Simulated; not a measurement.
# CHAlN (doublet): PBE, BLYP, r2SCAN, B97M-V, PBE0, B3LYP, wB97M-V, B2PLYP over vertical spin and charge gaps, def2-QZVPP, part 2 of 3

Gaussian basis; def2-QZVPP, all electrons in the functionals, frozen cores in the correlation of double hybrids and RPA.

## 14. B97M-V, charge 0, doublet

in.yaml reads:

```yaml
crystal:
  periodic: [false, false, false]
  atoms:
    - {symbol: Al, position_ang: [-0.000010, -0.130819, 2.269156]}
    - {symbol: C, position_ang: [0.000100, -0.117705, 0.267760]}
    - {symbol: N, position_ang: [-0.000031, -0.260415, -0.931731]}
    - {symbol: H, position_ang: [-0.000059, 0.508939, -1.605185]}
basis:
  gaussian: {orbitals: "def2-QZVPP.json"}
magnetization: {spin_polarized: true, initial_magnetization: 1}
hamiltonian: {xc: {name: B97M-V}}
```

Started as:

```sh
$ dft run in.yaml --threads 1 --pin off --events-out ev --progress --plain --max-ram 2393MiB
```

The program printed (excerpt; [...] marks lines left out):

```text
Functional definition: B97M-V
  name "B97M-V"
  cite "Mardirossian & Head-Gordon, J. Chem. Phys. 142, 074111 (2015) doi:10.1063/1.4907719"
  cite "Becke, J. Chem. Phys. 107, 8554 (1997) doi:10.1063/1.475007"
  cite "Vydrov & Van Voorhis, J. Chem. Phys. 133, 244103 (2010) doi:10.1063/1.3521275"
  # Of w^i u^j: cxij and so on, Table III.
[...]
  gx(w, u) = cx00 + cx01*u + cx02*u^2 + (cx10 + cx11*u)*w
[...]
  gos(w, u) = cos00 + cos01*u + cos03*u^3 + cos10*w + cos32*w^3*u^2
[...]
      + integral(e_c_pw_mod_opposite_spin*gos(b97_w_opposite, b97_u_opposite)) + vv10(b, c)
750 factors; their error is unknown
[...]
mean field -9137.24339304 eV, -335.7875012482 hartree, gradient 4.3e-5 eV, S^2 0.754876; 5 other end points of the search recorded, 0 dependent functions left out
reference -9137.24345530 eV, -335.7875035363 hartree; 14, 13 occupied and 200, 201 virtual orbitals, 750 factors
Total energy: -9137.24345530 eV, -335.7875035363 hartree
```

Wall time 52 s (1 thread of Arm Neoverse N1, shared host); peak memory 0.48 GiB.

From the report: ⟨S²⟩ of the determinant 0.755 (pure doublet: 0.75).

## 15. B97M-V, charge 0, quartet

in.yaml: that of step 14 with these lines changed.

```diff
@@ -9,3 +9,3 @@
   gaussian: {orbitals: "def2-QZVPP.json"}
-magnetization: {spin_polarized: true, initial_magnetization: 1}
+magnetization: {spin_polarized: true, initial_magnetization: 3}
 hamiltonian: {xc: {name: B97M-V}}
```

Launched as before.

The program printed (excerpt; [...] marks lines left out):

```text
Functional definition: B97M-V
  name "B97M-V"
  cite "Mardirossian & Head-Gordon, J. Chem. Phys. 142, 074111 (2015) doi:10.1063/1.4907719"
  cite "Becke, J. Chem. Phys. 107, 8554 (1997) doi:10.1063/1.475007"
  cite "Vydrov & Van Voorhis, J. Chem. Phys. 133, 244103 (2010) doi:10.1063/1.3521275"
  # Of w^i u^j: cxij and so on, Table III.
[...]
  gx(w, u) = cx00 + cx01*u + cx02*u^2 + (cx10 + cx11*u)*w
[...]
  gos(w, u) = cos00 + cos01*u + cos03*u^3 + cos10*w + cos32*w^3*u^2
[...]
      + integral(e_c_pw_mod_opposite_spin*gos(b97_w_opposite, b97_u_opposite)) + vv10(b, c)
750 factors; their error is unknown
[...]
mean field -9135.30254680 eV, -335.7161764643 hartree, gradient 4.1e-5 eV, S^2 3.752828; 0 other end points of the search recorded, 0 dependent functions left out
reference -9135.30261391 eV, -335.7161789306 hartree; 15, 12 occupied and 199, 202 virtual orbitals, 750 factors
Total energy: -9135.30261391 eV, -335.7161789306 hartree
```

Wall time 33 s (1 thread of Arm Neoverse N1, shared host); peak memory 0.35 GiB.

From the report: ⟨S²⟩ of the determinant 3.753 (pure quartet: 3.75).

From charge 0, doublet: +1.941 eV.

## 16. B97M-V, charge 1, singlet

in.yaml: that of step 15 with these lines changed.

```diff
@@ -9,3 +9,4 @@
   gaussian: {orbitals: "def2-QZVPP.json"}
-magnetization: {spin_polarized: true, initial_magnetization: 3}
+total_charge: 1
+magnetization: {spin_polarized: true, initial_magnetization: 0}
 hamiltonian: {xc: {name: B97M-V}}
```

The command is unchanged.

The program printed (excerpt; [...] marks lines left out):

```text
Functional definition: B97M-V
  name "B97M-V"
  cite "Mardirossian & Head-Gordon, J. Chem. Phys. 142, 074111 (2015) doi:10.1063/1.4907719"
  cite "Becke, J. Chem. Phys. 107, 8554 (1997) doi:10.1063/1.475007"
  cite "Vydrov & Van Voorhis, J. Chem. Phys. 133, 244103 (2010) doi:10.1063/1.3521275"
  # Of w^i u^j: cxij and so on, Table III.
[...]
  gx(w, u) = cx00 + cx01*u + cx02*u^2 + (cx10 + cx11*u)*w
[...]
  gos(w, u) = cos00 + cos01*u + cos03*u^3 + cos10*w + cos32*w^3*u^2
[...]
      + integral(e_c_pw_mod_opposite_spin*gos(b97_w_opposite, b97_u_opposite)) + vv10(b, c)
750 factors; their error is unknown
[...]
mean field -9130.12301260 eV, -335.5258320934 hartree, gradient 5.3e-6 eV, S^2 0.000000; 4 other end points of the search recorded, 0 dependent functions left out
reference -9130.12306629 eV, -335.5258340663 hartree; 13, 13 occupied and 201, 201 virtual orbitals, 750 factors
Total energy: -9130.12306629 eV, -335.5258340663 hartree
```

Wall time 86 s (1 thread of Arm Neoverse N1, shared host); peak memory 0.58 GiB.

From the report: ⟨S²⟩ of the determinant 0.000 (pure singlet: 0.00).

From charge 0, doublet: +7.120 eV.

## 17. B97M-V, charge 1, triplet

in.yaml: that of step 16 with these lines changed.

```diff
@@ -10,3 +10,3 @@
 total_charge: 1
-magnetization: {spin_polarized: true, initial_magnetization: 0}
+magnetization: {spin_polarized: true, initial_magnetization: 2}
 hamiltonian: {xc: {name: B97M-V}}
```

Same command.

The program printed (excerpt; [...] marks lines left out):

```text
Functional definition: B97M-V
  name "B97M-V"
  cite "Mardirossian & Head-Gordon, J. Chem. Phys. 142, 074111 (2015) doi:10.1063/1.4907719"
  cite "Becke, J. Chem. Phys. 107, 8554 (1997) doi:10.1063/1.475007"
  cite "Vydrov & Van Voorhis, J. Chem. Phys. 133, 244103 (2010) doi:10.1063/1.3521275"
  # Of w^i u^j: cxij and so on, Table III.
[...]
  gx(w, u) = cx00 + cx01*u + cx02*u^2 + (cx10 + cx11*u)*w
[...]
  gos(w, u) = cos00 + cos01*u + cos03*u^3 + cos10*w + cos32*w^3*u^2
[...]
      + integral(e_c_pw_mod_opposite_spin*gos(b97_w_opposite, b97_u_opposite)) + vv10(b, c)
750 factors; their error is unknown
[...]
mean field -9128.79956948 eV, -335.4771964560 hartree, gradient 2.5e-5 eV, S^2 2.003121; 3 other end points of the search recorded, 0 dependent functions left out
reference -9128.79963808 eV, -335.4771989767 hartree; 14, 12 occupied and 200, 202 virtual orbitals, 750 factors
Total energy: -9128.79963808 eV, -335.4771989767 hartree
```

Run time: 47 s. Hardware: 1 thread of Arm Neoverse N1, shared host; peak memory 0.48 GiB.

From the report: ⟨S²⟩ of the determinant 2.003 (pure triplet: 2.00).

From charge 0, doublet: +8.444 eV.

## 18. PBE0, charge 0, doublet

in.yaml: that of step 17 with these lines changed.

```diff
@@ -9,4 +9,4 @@
   gaussian: {orbitals: "def2-QZVPP.json"}
-total_charge: 1
-magnetization: {spin_polarized: true, initial_magnetization: 2}
-hamiltonian: {xc: {name: B97M-V}}
+magnetization: {spin_polarized: true, initial_magnetization: 1}
+hamiltonian: {xc: {name: PBE0}}
+output: {orbitals: {seedname: orbitals}}
```

Same command.

The program printed (excerpt; [...] marks lines left out):

```text
Functional definition: PBE0
  name "PBE0"
  cite "Adamo & Barone, J. Chem. Phys. 110, 6158 (1999) doi:10.1063/1.478522"
  cite "Perdew, Burke & Ernzerhof, Phys. Rev. Lett. 77, 3865 (1996) doi:10.1103/PhysRevLett.77.3865"
  parent pbe
[...]
805 factors; their error is unknown
[...]
mean field -9132.89328225 eV, -335.6276376253 hartree, gradient 1.9e-5 eV, S^2 0.755269; 4 other end points of the search recorded, 0 dependent functions left out
reference -9132.89331464 eV, -335.6276388156 hartree; 14, 13 occupied and 200, 201 virtual orbitals, 805 factors
Total energy: -9132.89331464 eV, -335.6276388156 hartree
```

Wall time 20 s (1 thread of Arm Neoverse N1, shared host); peak memory 0.41 GiB.

From the report: ⟨S²⟩ of the determinant 0.755 (pure doublet: 0.75).

## 19. PBE0, charge 0, quartet

in.yaml: that of step 18 with these lines changed.

```diff
@@ -9,3 +9,3 @@
   gaussian: {orbitals: "def2-QZVPP.json"}
-magnetization: {spin_polarized: true, initial_magnetization: 1}
+magnetization: {spin_polarized: true, initial_magnetization: 3}
 hamiltonian: {xc: {name: PBE0}}
```

Launched as before.

The program printed (excerpt; [...] marks lines left out):

```text
Functional definition: PBE0
  name "PBE0"
  cite "Adamo & Barone, J. Chem. Phys. 110, 6158 (1999) doi:10.1063/1.478522"
  cite "Perdew, Burke & Ernzerhof, Phys. Rev. Lett. 77, 3865 (1996) doi:10.1103/PhysRevLett.77.3865"
  parent pbe
[...]
805 factors; their error is unknown
[...]
mean field -9131.14858444 eV, -335.5635211633 hartree, gradient 5.7e-5 eV, S^2 3.752387; 0 other end points of the search recorded, 0 dependent functions left out
reference -9131.14862080 eV, -335.5635224996 hartree; 15, 12 occupied and 199, 202 virtual orbitals, 805 factors
Total energy: -9131.14862080 eV, -335.5635224996 hartree
```

Wall time 13 s (1 thread of Arm Neoverse N1, shared host); peak memory 0.42 GiB.

From the report: ⟨S²⟩ of the determinant 3.752 (pure quartet: 3.75).

From charge 0, doublet: +1.745 eV.

## 20. PBE0, charge 1, singlet

in.yaml: that of step 19 with these lines changed.

```diff
@@ -9,3 +9,4 @@
   gaussian: {orbitals: "def2-QZVPP.json"}
-magnetization: {spin_polarized: true, initial_magnetization: 3}
+total_charge: 1
+magnetization: {spin_polarized: true, initial_magnetization: 0}
 hamiltonian: {xc: {name: PBE0}}
```

The command is unchanged.

The program printed (excerpt; [...] marks lines left out):

```text
Functional definition: PBE0
  name "PBE0"
  cite "Adamo & Barone, J. Chem. Phys. 110, 6158 (1999) doi:10.1063/1.478522"
  cite "Perdew, Burke & Ernzerhof, Phys. Rev. Lett. 77, 3865 (1996) doi:10.1103/PhysRevLett.77.3865"
  parent pbe
[...]
805 factors; their error is unknown
[...]
mean field -9125.72444443 eV, -335.3641876947 hartree, gradient 5.3e-6 eV, S^2 0.000000; 2 other end points of the search recorded, 0 dependent functions left out
reference -9125.72447194 eV, -335.3641887054 hartree; 13, 13 occupied and 201, 201 virtual orbitals, 805 factors
Total energy: -9125.72447194 eV, -335.3641887054 hartree
```

Run time: 29 s. Hardware: 1 thread of Arm Neoverse N1, shared host; peak memory 0.56 GiB.

From the report: ⟨S²⟩ of the determinant 0.000 (pure singlet: 0.00).

From charge 0, doublet: +7.169 eV.

## 21. PBE0, charge 1, triplet

in.yaml: that of step 20 with these lines changed.

```diff
@@ -10,3 +10,3 @@
 total_charge: 1
-magnetization: {spin_polarized: true, initial_magnetization: 0}
+magnetization: {spin_polarized: true, initial_magnetization: 2}
 hamiltonian: {xc: {name: PBE0}}
```

Same command.

The program printed (excerpt; [...] marks lines left out):

```text
Functional definition: PBE0
  name "PBE0"
  cite "Adamo & Barone, J. Chem. Phys. 110, 6158 (1999) doi:10.1063/1.478522"
  cite "Perdew, Burke & Ernzerhof, Phys. Rev. Lett. 77, 3865 (1996) doi:10.1103/PhysRevLett.77.3865"
  parent pbe
[...]
805 factors; their error is unknown
[...]
mean field -9124.51485720 eV, -335.3197361837 hartree, gradient 8.8e-6 eV, S^2 2.002787; 2 other end points of the search recorded, 0 dependent functions left out
reference -9124.51489240 eV, -335.3197374772 hartree; 14, 12 occupied and 200, 202 virtual orbitals, 805 factors
Total energy: -9124.51489240 eV, -335.3197374772 hartree
```

Wall time 17 s (1 thread of Arm Neoverse N1, shared host); peak memory 0.41 GiB.

From the report: ⟨S²⟩ of the determinant 2.003 (pure triplet: 2.00).

From charge 0, doublet: +8.378 eV.

## 22. B3LYP, charge 0, doublet

in.yaml: that of step 21 with these lines changed.

```diff
@@ -9,5 +9,3 @@
   gaussian: {orbitals: "def2-QZVPP.json"}
-total_charge: 1
-magnetization: {spin_polarized: true, initial_magnetization: 2}
-hamiltonian: {xc: {name: PBE0}}
-output: {orbitals: {seedname: orbitals}}
+magnetization: {spin_polarized: true, initial_magnetization: 1}
+hamiltonian: {xc: {name: B3LYP}}
```

The command is unchanged.

The program printed (excerpt; [...] marks lines left out):

```text
Functional definition: B3LYP
  name "B3LYP"
  cite "Stephens, Devlin, Chabalowski & Frisch, J. Phys. Chem. 98, 11623 (1994) doi:10.1021/j100096a001"
  cite "Becke, Phys. Rev. A 38, 3098 (1988) doi:10.1103/PhysRevA.38.3098"
  cite "Lee, Yang & Parr, Phys. Rev. B 37, 785 (1988) doi:10.1103/PhysRevB.37.785"
  cite "Vosko, Wilk & Nusair, Can. J. Phys. 58, 1200 (1980) doi:10.1139/p80-159"
[...]
786 factors; their error is unknown
[...]
mean field -9139.80926922 eV, -335.8817954587 hartree, gradient 2.7e-5 eV, S^2 0.753509; 4 other end points of the search recorded, 0 dependent functions left out
reference -9139.80948928 eV, -335.8818035457 hartree; 14, 13 occupied and 200, 201 virtual orbitals, 786 factors
Total energy: -9139.80948928 eV, -335.8818035457 hartree
```

Run time: 19 s. Hardware: 1 thread of Arm Neoverse N1, shared host; peak memory 0.41 GiB.

From the report: ⟨S²⟩ of the determinant 0.754 (pure doublet: 0.75).

## 23. B3LYP, charge 0, quartet

in.yaml: that of step 22 with these lines changed.

```diff
@@ -9,3 +9,3 @@
   gaussian: {orbitals: "def2-QZVPP.json"}
-magnetization: {spin_polarized: true, initial_magnetization: 1}
+magnetization: {spin_polarized: true, initial_magnetization: 3}
 hamiltonian: {xc: {name: B3LYP}}
```

Same command.

The program printed (excerpt; [...] marks lines left out):

```text
Functional definition: B3LYP
  name "B3LYP"
  cite "Stephens, Devlin, Chabalowski & Frisch, J. Phys. Chem. 98, 11623 (1994) doi:10.1021/j100096a001"
  cite "Becke, Phys. Rev. A 38, 3098 (1988) doi:10.1103/PhysRevA.38.3098"
  cite "Lee, Yang & Parr, Phys. Rev. B 37, 785 (1988) doi:10.1103/PhysRevB.37.785"
  cite "Vosko, Wilk & Nusair, Can. J. Phys. 58, 1200 (1980) doi:10.1139/p80-159"
[...]
786 factors; their error is unknown
[...]
mean field -9137.77775050 eV, -335.8071385228 hartree, gradient 5.2e-5 eV, S^2 3.752154; 0 other end points of the search recorded, 0 dependent functions left out
reference -9137.77797340 eV, -335.8071467141 hartree; 15, 12 occupied and 199, 202 virtual orbitals, 786 factors
Total energy: -9137.77797340 eV, -335.8071467141 hartree
```

Wall time 13 s (1 thread of Arm Neoverse N1, shared host); peak memory 0.41 GiB.

From the report: ⟨S²⟩ of the determinant 3.752 (pure quartet: 3.75).

From charge 0, doublet: +2.032 eV.

## 24. B3LYP, charge 1, singlet

in.yaml: that of step 23 with these lines changed.

```diff
@@ -9,3 +9,4 @@
   gaussian: {orbitals: "def2-QZVPP.json"}
-magnetization: {spin_polarized: true, initial_magnetization: 3}
+total_charge: 1
+magnetization: {spin_polarized: true, initial_magnetization: 0}
 hamiltonian: {xc: {name: B3LYP}}
```

The command is unchanged.

The program printed (excerpt; [...] marks lines left out):

```text
Functional definition: B3LYP
  name "B3LYP"
  cite "Stephens, Devlin, Chabalowski & Frisch, J. Phys. Chem. 98, 11623 (1994) doi:10.1021/j100096a001"
  cite "Becke, Phys. Rev. A 38, 3098 (1988) doi:10.1103/PhysRevA.38.3098"
  cite "Lee, Yang & Parr, Phys. Rev. B 37, 785 (1988) doi:10.1103/PhysRevB.37.785"
  cite "Vosko, Wilk & Nusair, Can. J. Phys. 58, 1200 (1980) doi:10.1139/p80-159"
[...]
786 factors; their error is unknown
[...]
mean field -9132.69112182 eV, -335.6202083665 hartree, gradient 1.9e-5 eV, S^2 0.000000; 2 other end points of the search recorded, 0 dependent functions left out
reference -9132.69132967 eV, -335.6202160049 hartree; 13, 13 occupied and 201, 201 virtual orbitals, 786 factors
Total energy: -9132.69132967 eV, -335.6202160049 hartree
```

It took 25 s on 1 thread of Arm Neoverse N1, shared host; peak memory 0.46 GiB.

From the report: ⟨S²⟩ of the determinant 0.000 (pure singlet: 0.00).

From charge 0, doublet: +7.118 eV.

(Continued in part 3 of 3.)
